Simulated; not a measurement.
Question: Ca (fcc (Cu type), space group No. 225) is relaxed with DFT-PBEsol with PAW potentials. What lattice parameters of the conventional cell result?

Answer: a = 5.455 Å.

Measured, for comparison: a (Å) 5.553 [static lattice; 0 K; as given in Gábor I. Csonka, John P. Perdew, Adrienn Ruzsinszky et al., Physical Review B (2009), arXiv:0903.4037] against 5.455. The calculation is for a static lattice.

Space group Fm-3m (fcc (Cu type)). The cell was relaxed with PBEsol under the symmetry of its start.

Potentials: the earlier of the program's two PAW sets. The files were generated under PBE; for other functionals the program regenerates the frozen cores, and for LDA and PBEsol the local potential too.
